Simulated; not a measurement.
# Al2H2 (singlet): PBE0, B3LYP, r2SCANh over a scan of the scale of all distances, 6-31G, part 2 of 3

Gaussian basis; 6-31G, all electrons in the functionals. Earlier steps stand in the parts before.

## Step 9: PBE0, 2.363

in.yaml

```yaml
crystal:
  periodic: [false, false, false]
  atoms:
    - {symbol: Al, position_ang: [0.000000, -0.362730, 3.091723]}
    - {symbol: Al, position_ang: [0.000000, 0.362730, -3.091723]}
    - {symbol: H, position_ang: [0.000000, 2.703031, 5.393585]}
    - {symbol: H, position_ang: [0.000000, -2.703031, -5.393585]}
basis:
  gaussian: {orbitals: 6-31G}
magnetization: {spin_polarized: true, initial_magnetization: 0}
hamiltonian: {xc: {name: PBE0}}
output: {forces: true, orbitals: {seedname: orbitals}}
```

Run with:

```sh
dft run in.yaml --threads 1 --pin off --events-out ev --progress --plain --max-ram 2393MiB
```

The program printed:

```text
Functional definition: PBE0
  name "PBE0"
  cite "Adamo & Barone, J. Chem. Phys. 110, 6158 (1999) doi:10.1063/1.478522"
  cite "Perdew, Burke & Ernzerhof, Phys. Rev. Lett. 77, 3865 (1996) doi:10.1103/PhysRevLett.77.3865"
  parent pbe
  parameter a = 0.25
  parameter kappa = 0.804
  parameter beta = 0.06672455060314922
  exchange = (1 - a)*pbe_x(kappa = kappa, mu = beta*pi^2/3) + a*exact_x
  correlation = pbe_c(beta = beta)
342 factors; integrals over basis functions are off by at most 2.2e-4 eV
mean field evaluation 1: about -13202.1435 eV, gradient 1.5e1 eV
mean field evaluation 2: about -13182.3706 eV, gradient 1.6e1 eV
mean field evaluation 4: about -13205.8101 eV, gradient 1.0e1 eV
mean field evaluation 8: about -13207.2747 eV, gradient 8.8e0 eV
mean field evaluation 16: about -13210.1906 eV, gradient 5.8e-1 eV
mean field evaluation 32: about -13210.2009 eV, gradient 4.4e-2 eV
mean field evaluation 64: about -13209.9829 eV, gradient 1.6e-3 eV
mean field evaluation 96: about -13207.4181 eV, gradient 7.6e0 eV
mean field evaluation 128: about -13209.5126 eV, gradient 1.4e-1 eV
mean field evaluation 160: about -13210.2016 eV, gradient 1.0e-3 eV
mean field evaluation 192: about -13209.5880 eV, gradient 6.6e-2 eV
mean field evaluation 224: about -13209.5932 eV, gradient 5.2e-2 eV
mean field evaluation 256: about -13209.5262 eV, gradient 9.4e-2 eV
mean field evaluation 288: about -13209.4904 eV, gradient 8.9e-1 eV
mean field evaluation 320: about -13209.5783 eV, gradient 2.8e-1 eV
mean field -13210.20164680 eV, -485.4659563236 hartree, gradient 3.8e-6 eV, S^2 1.706376; 24 other end points of the search recorded, 0 dependent functions left out
the calculation of the forces begins
reference -13210.20168735 eV, -485.4659578140 hartree; 14, 14 occupied and 16, 16 virtual orbitals, 342 factors
Total energy: -13210.20168735 eV, -485.4659578140 hartree
Atom 0 at     0.000000    -0.362730     3.091723 Å, force    -0.000000     0.248817     0.157147 eV/Å
Atom 1 at     0.000000     0.362730    -3.091723 Å, force    -0.000000    -0.248817    -0.157147 eV/Å
Atom 2 at     0.000000     2.703031     5.393585 Å, force     0.000000    -0.240746    -0.174696 eV/Å
Atom 3 at     0.000000    -2.703031    -5.393585 Å, force     0.000000     0.240746     0.174696 eV/Å
Dipole moment:     0.000000    -0.000000     0.000000 e Å
```

Run time: 22 s. Hardware: 1 thread of Arm Neoverse V1, shared host.

From the report: ⟨S²⟩ of the determinant 1.706 (pure singlet: 0.00). The determinant is far from a pure spin state, so its energy mixes those of several spin states (harmless only where they are near-degenerate, as at dissociation).

From 1.000: +6.169 eV.

## Step 10: B3LYP, 0.889

in.yaml

```yaml
crystal:
  periodic: [false, false, false]
  atoms:
    - {symbol: Al, position_ang: [0.000000, -0.136465, 1.163158]}
    - {symbol: Al, position_ang: [0.000000, 0.136465, -1.163158]}
    - {symbol: H, position_ang: [0.000000, 1.016925, 2.029157]}
    - {symbol: H, position_ang: [0.000000, -1.016925, -2.029157]}
basis:
  gaussian: {orbitals: 6-31G}
magnetization: {spin_polarized: true, initial_magnetization: 0}
hamiltonian: {xc: {name: B3LYP}}
```

Launched as before.

The program printed (excerpt; [...] marks lines left out):

```text
Functional definition: B3LYP
  name "B3LYP"
  cite "Stephens, Devlin, Chabalowski & Frisch, J. Phys. Chem. 98, 11623 (1994) doi:10.1021/j100096a001"
  cite "Becke, Phys. Rev. A 38, 3098 (1988) doi:10.1103/PhysRevA.38.3098"
  cite "Lee, Yang & Parr, Phys. Rev. B 37, 785 (1988) doi:10.1103/PhysRevB.37.785"
  cite "Vosko, Wilk & Nusair, Can. J. Phys. 58, 1200 (1980) doi:10.1139/p80-159"
[...]
340 factors; integrals over basis functions are off by at most 1.3e-4 eV
[...]
mean field -13223.09319171 eV, -485.9397118608 hartree, gradient 5.6e-6 eV, S^2 0.112113; 9 other end points of the search recorded, 0 dependent functions left out
reference -13223.09341330 eV, -485.9397200042 hartree; 14, 14 occupied and 16, 16 virtual orbitals, 340 factors
Total energy: -13223.09341330 eV, -485.9397200042 hartree
```

Run time: 5 s. Hardware: 1 thread of Arm Neoverse V1, shared host.

From the report: ⟨S²⟩ of the determinant 0.112 (pure singlet: 0.00).

## Step 11: B3LYP, 1.000

in.yaml

```yaml
crystal:
  periodic: [false, false, false]
  atoms:
    - {symbol: Al, position_ang: [0.000000, -0.153504, 1.308389]}
    - {symbol: Al, position_ang: [0.000000, 0.153504, -1.308389]}
    - {symbol: H, position_ang: [0.000000, 1.143898, 2.282516]}
    - {symbol: H, position_ang: [0.000000, -1.143898, -2.282516]}
basis:
  gaussian: {orbitals: 6-31G}
magnetization: {spin_polarized: true, initial_magnetization: 0}
hamiltonian: {xc: {name: B3LYP}}
```

Same command.

The program printed (excerpt; [...] marks lines left out):

```text
Functional definition: B3LYP
  name "B3LYP"
  cite "Stephens, Devlin, Chabalowski & Frisch, J. Phys. Chem. 98, 11623 (1994) doi:10.1021/j100096a001"
  cite "Becke, Phys. Rev. A 38, 3098 (1988) doi:10.1103/PhysRevA.38.3098"
  cite "Lee, Yang & Parr, Phys. Rev. B 37, 785 (1988) doi:10.1103/PhysRevB.37.785"
  cite "Vosko, Wilk & Nusair, Can. J. Phys. 58, 1200 (1980) doi:10.1139/p80-159"
[...]
340 factors; integrals over basis functions are off by at most 1.5e-4 eV
[...]
mean field -13223.97736771 eV, -485.9722047297 hartree, gradient 9.7e-6 eV, S^2 0.000000; 2 other end points of the search recorded, 0 dependent functions left out
reference -13223.97759824 eV, -485.9722132012 hartree; 14, 14 occupied and 16, 16 virtual orbitals, 340 factors
Total energy: -13223.97759824 eV, -485.9722132012 hartree
```

It took 2.1 s on 1 thread of Arm Neoverse V1, shared host.

From the report: ⟨S²⟩ of the determinant 0.000 (pure singlet: 0.00).

## Step 12: B3LYP, 1.133

in.yaml

```yaml
crystal:
  periodic: [false, false, false]
  atoms:
    - {symbol: Al, position_ang: [0.000000, -0.173920, 1.482405]}
    - {symbol: Al, position_ang: [0.000000, 0.173920, -1.482405]}
    - {symbol: H, position_ang: [0.000000, 1.296036, 2.586091]}
    - {symbol: H, position_ang: [0.000000, -1.296036, -2.586091]}
basis:
  gaussian: {orbitals: 6-31G}
magnetization: {spin_polarized: true, initial_magnetization: 0}
hamiltonian: {xc: {name: B3LYP}}
```

The command is unchanged.

The program printed (excerpt; [...] marks lines left out):

```text
Functional definition: B3LYP
  name "B3LYP"
  cite "Stephens, Devlin, Chabalowski & Frisch, J. Phys. Chem. 98, 11623 (1994) doi:10.1021/j100096a001"
  cite "Becke, Phys. Rev. A 38, 3098 (1988) doi:10.1103/PhysRevA.38.3098"
  cite "Lee, Yang & Parr, Phys. Rev. B 37, 785 (1988) doi:10.1103/PhysRevB.37.785"
  cite "Vosko, Wilk & Nusair, Can. J. Phys. 58, 1200 (1980) doi:10.1139/p80-159"
[...]
340 factors; integrals over basis functions are off by at most 1.5e-4 eV
[...]
mean field -13223.67171263 eV, -485.9609721126 hartree, gradient 3.7e-6 eV, S^2 0.000000; 2 other end points of the search recorded, 0 dependent functions left out
reference -13223.67195291 eV, -485.9609809428 hartree; 14, 14 occupied and 16, 16 virtual orbitals, 340 factors
Total energy: -13223.67195291 eV, -485.9609809428 hartree
```

Wall time 1.8 s (1 thread of Arm Neoverse V1, shared host).

From the report: ⟨S²⟩ of the determinant 0.000 (pure singlet: 0.00).

From 1.000: +0.306 eV.

## Step 13: B3LYP, 1.287

in.yaml

```yaml
crystal:
  periodic: [false, false, false]
  atoms:
    - {symbol: Al, position_ang: [0.000000, -0.197560, 1.683897]}
    - {symbol: Al, position_ang: [0.000000, 0.197560, -1.683897]}
    - {symbol: H, position_ang: [0.000000, 1.472197, 2.937598]}
    - {symbol: H, position_ang: [0.000000, -1.472197, -2.937598]}
basis:
  gaussian: {orbitals: 6-31G}
magnetization: {spin_polarized: true, initial_magnetization: 0}
hamiltonian: {xc: {name: B3LYP}}
```

The command is unchanged.

The program printed (excerpt; [...] marks lines left out):

```text
Functional definition: B3LYP
  name "B3LYP"
  cite "Stephens, Devlin, Chabalowski & Frisch, J. Phys. Chem. 98, 11623 (1994) doi:10.1021/j100096a001"
  cite "Becke, Phys. Rev. A 38, 3098 (1988) doi:10.1103/PhysRevA.38.3098"
  cite "Lee, Yang & Parr, Phys. Rev. B 37, 785 (1988) doi:10.1103/PhysRevB.37.785"
  cite "Vosko, Wilk & Nusair, Can. J. Phys. 58, 1200 (1980) doi:10.1139/p80-159"
[...]
340 factors; integrals over basis functions are off by at most 1.9e-4 eV
[...]
mean field -13222.74740977 eV, -485.9270046091 hartree, gradient 1.3e-5 eV, S^2 0.000000; 2 other end points of the search recorded, 0 dependent functions left out
reference -13222.74766016 eV, -485.9270138105 hartree; 14, 14 occupied and 16, 16 virtual orbitals, 340 factors
Total energy: -13222.74766016 eV, -485.9270138105 hartree
```

It took 1.6 s on 1 thread of Arm Neoverse V1, shared host.

From the report: ⟨S²⟩ of the determinant 0.000 (pure singlet: 0.00).

From 1.000: +1.230 eV.

## Step 14: B3LYP, 1.514

in.yaml

```yaml
crystal:
  periodic: [false, false, false]
  atoms:
    - {symbol: Al, position_ang: [0.000000, -0.232405, 1.980901]}
    - {symbol: Al, position_ang: [0.000000, 0.232405, -1.980901]}
    - {symbol: H, position_ang: [0.000000, 1.731862, 3.455729]}
    - {symbol: H, position_ang: [0.000000, -1.731862, -3.455729]}
basis:
  gaussian: {orbitals: 6-31G}
magnetization: {spin_polarized: true, initial_magnetization: 0}
hamiltonian: {xc: {name: B3LYP}}
```

Same command.

The program printed (excerpt; [...] marks lines left out):

```text
Functional definition: B3LYP
  name "B3LYP"
  cite "Stephens, Devlin, Chabalowski & Frisch, J. Phys. Chem. 98, 11623 (1994) doi:10.1021/j100096a001"
  cite "Becke, Phys. Rev. A 38, 3098 (1988) doi:10.1103/PhysRevA.38.3098"
  cite "Lee, Yang & Parr, Phys. Rev. B 37, 785 (1988) doi:10.1103/PhysRevB.37.785"
  cite "Vosko, Wilk & Nusair, Can. J. Phys. 58, 1200 (1980) doi:10.1139/p80-159"
[...]
340 factors; integrals over basis functions are off by at most 1.7e-4 eV
[...]
mean field -13221.21941949 eV, -485.8708520018 hartree, gradient 1.5e-5 eV, S^2 0.000000; 3 other end points of the search recorded, 0 dependent functions left out
reference -13221.21968145 eV, -485.8708616289 hartree; 14, 14 occupied and 16, 16 virtual orbitals, 340 factors
Total energy: -13221.21968145 eV, -485.8708616289 hartree
```

It took 1.9 s on 1 thread of Arm Neoverse V1, shared host.

From the report: ⟨S²⟩ of the determinant 0.000 (pure singlet: 0.00).

From 1.000: +2.758 eV.

## Step 15: B3LYP, 1.751

in.yaml

```yaml
crystal:
  periodic: [false, false, false]
  atoms:
    - {symbol: Al, position_ang: [0.000000, -0.268786, 2.290989]}
    - {symbol: Al, position_ang: [0.000000, 0.268786, -2.290989]}
    - {symbol: H, position_ang: [0.000000, 2.002965, 3.996686]}
    - {symbol: H, position_ang: [0.000000, -2.002965, -3.996686]}
basis:
  gaussian: {orbitals: 6-31G}
magnetization: {spin_polarized: true, initial_magnetization: 0}
hamiltonian: {xc: {name: B3LYP}}
```

Launched as before.

The program printed (excerpt; [...] marks lines left out):

```text
Functional definition: B3LYP
  name "B3LYP"
  cite "Stephens, Devlin, Chabalowski & Frisch, J. Phys. Chem. 98, 11623 (1994) doi:10.1021/j100096a001"
  cite "Becke, Phys. Rev. A 38, 3098 (1988) doi:10.1103/PhysRevA.38.3098"
  cite "Lee, Yang & Parr, Phys. Rev. B 37, 785 (1988) doi:10.1103/PhysRevB.37.785"
  cite "Vosko, Wilk & Nusair, Can. J. Phys. 58, 1200 (1980) doi:10.1139/p80-159"
[...]
340 factors; integrals over basis functions are off by at most 2.3e-4 eV
[...]
mean field -13219.75684010 eV, -485.8171032008 hartree, gradient 5.6e-6 eV, S^2 0.100906; 11 other end points of the search recorded, 0 dependent functions left out
reference -13219.75711834 eV, -485.8171134258 hartree; 14, 14 occupied and 16, 16 virtual orbitals, 340 factors
Total energy: -13219.75711834 eV, -485.8171134258 hartree
```

Wall time 7.5 s (1 thread of Arm Neoverse V1, shared host).

From the report: ⟨S²⟩ of the determinant 0.101 (pure singlet: 0.00).

From 1.000: +4.220 eV.

## Step 16: B3LYP, 2.005

in.yaml

```yaml
crystal:
  periodic: [false, false, false]
  atoms:
    - {symbol: Al, position_ang: [0.000000, -0.307776, 2.623320]}
    - {symbol: Al, position_ang: [0.000000, 0.307776, -2.623320]}
    - {symbol: H, position_ang: [0.000000, 2.293515, 4.576445]}
    - {symbol: H, position_ang: [0.000000, -2.293515, -4.576445]}
basis:
  gaussian: {orbitals: 6-31G}
magnetization: {spin_polarized: true, initial_magnetization: 0}
hamiltonian: {xc: {name: B3LYP}}
```

The command is unchanged.

The program printed (excerpt; [...] marks lines left out):

```text
Functional definition: B3LYP
  name "B3LYP"
  cite "Stephens, Devlin, Chabalowski & Frisch, J. Phys. Chem. 98, 11623 (1994) doi:10.1021/j100096a001"
  cite "Becke, Phys. Rev. A 38, 3098 (1988) doi:10.1103/PhysRevA.38.3098"
  cite "Lee, Yang & Parr, Phys. Rev. B 37, 785 (1988) doi:10.1103/PhysRevB.37.785"
  cite "Vosko, Wilk & Nusair, Can. J. Phys. 58, 1200 (1980) doi:10.1139/p80-159"
[...]
342 factors; integrals over basis functions are off by at most 2.1e-4 eV
[...]
mean field -13218.71275836 eV, -485.7787339045 hartree, gradient 5.6e-6 eV, S^2 0.931087; 19 other end points of the search recorded, 0 dependent functions left out
reference -13218.71304538 eV, -485.7787444521 hartree; 14, 14 occupied and 16, 16 virtual orbitals, 342 factors
Total energy: -13218.71304538 eV, -485.7787444521 hartree
```

Run time: 10 s. Hardware: 1 thread of Arm Neoverse V1, shared host.

From the report: ⟨S²⟩ of the determinant 0.931 (pure singlet: 0.00). The determinant is far from a pure spin state, so its energy mixes those of several spin states (harmless only where they are near-degenerate, as at dissociation).

From 1.000: +5.265 eV.

## Step 17: B3LYP, 2.363

in.yaml

```yaml
crystal:
  periodic: [false, false, false]
  atoms:
    - {symbol: Al, position_ang: [0.000000, -0.362730, 3.091723]}
    - {symbol: Al, position_ang: [0.000000, 0.362730, -3.091723]}
    - {symbol: H, position_ang: [0.000000, 2.703031, 5.393585]}
    - {symbol: H, position_ang: [0.000000, -2.703031, -5.393585]}
basis:
  gaussian: {orbitals: 6-31G}
magnetization: {spin_polarized: true, initial_magnetization: 0}
hamiltonian: {xc: {name: B3LYP}}
```

The command is unchanged.

The program printed (excerpt; [...] marks lines left out):

```text
Functional definition: B3LYP
  name "B3LYP"
  cite "Stephens, Devlin, Chabalowski & Frisch, J. Phys. Chem. 98, 11623 (1994) doi:10.1021/j100096a001"
  cite "Becke, Phys. Rev. A 38, 3098 (1988) doi:10.1103/PhysRevA.38.3098"
  cite "Lee, Yang & Parr, Phys. Rev. B 37, 785 (1988) doi:10.1103/PhysRevB.37.785"
  cite "Vosko, Wilk & Nusair, Can. J. Phys. 58, 1200 (1980) doi:10.1139/p80-159"
[...]
342 factors; integrals over basis functions are off by at most 2.2e-4 eV
[...]
mean field -13217.98562075 eV, -485.7520120903 hartree, gradient 2.5e-6 eV, S^2 1.490319; 24 other end points of the search recorded, 0 dependent functions left out
reference -13217.98593271 eV, -485.7520235543 hartree; 14, 14 occupied and 16, 16 virtual orbitals, 342 factors
Total energy: -13217.98593271 eV, -485.7520235543 hartree
```

Wall time 17 s (1 thread of Arm Neoverse V1, shared host).

From the report: ⟨S²⟩ of the determinant 1.490 (pure singlet: 0.00). The determinant is far from a pure spin state, so its energy mixes those of several spin states (harmless only where they are near-degenerate, as at dissociation).

From 1.000: +5.992 eV.

## Step 18: r2SCANh, 0.889

in.yaml

```yaml
crystal:
  periodic: [false, false, false]
  atoms:
    - {symbol: Al, position_ang: [0.000000, -0.136465, 1.163158]}
    - {symbol: Al, position_ang: [0.000000, 0.136465, -1.163158]}
    - {symbol: H, position_ang: [0.000000, 1.016925, 2.029157]}
    - {symbol: H, position_ang: [0.000000, -1.016925, -2.029157]}
basis:
  gaussian: {orbitals: 6-31G}
magnetization: {spin_polarized: true, initial_magnetization: 0}
hamiltonian: {xc: {name: r2SCANh}}
```

Launched as before.

The program printed (excerpt; [...] marks lines left out):

```text
Functional definition: r2SCANh
  name "r2SCANh"
  cite "Bursch, Neugebauer, Ehlert & Grimme, J. Chem. Phys. 156, 134105 (2022) doi:10.1063/5.0086040"
  cite "Furness, Kaplan, Ning, Perdew & Sun, J. Phys. Chem. Lett. 11, 8208 (2020) doi:10.1021/acs.jpclett.0c02405"
  cite "Furness, Kaplan, Ning, Perdew & Sun, J. Phys. Chem. Lett. 11, 9248 (2020) doi:10.1021/acs.jpclett.0c03077"
  parent r2scan
[...]
340 factors; integrals over basis functions are off by at most 1.3e-4 eV
[...]
mean field -13220.12539705 eV, -485.8306474187 hartree, gradient 1.2e-5 eV, S^2 0.577334; 13 other end points of the search recorded, 0 dependent functions left out
reference -13220.12541337 eV, -485.8306480185 hartree; 14, 14 occupied and 16, 16 virtual orbitals, 340 factors
Total energy: -13220.12541337 eV, -485.8306480185 hartree
```

It took 15 s on 1 thread of Arm Neoverse V1, shared host.

From the report: ⟨S²⟩ of the determinant 0.577 (pure singlet: 0.00). The determinant is far from a pure spin state, so its energy mixes those of several spin states (harmless only where they are near-degenerate, as at dissociation).

(Part 2 of 3 ends here.)
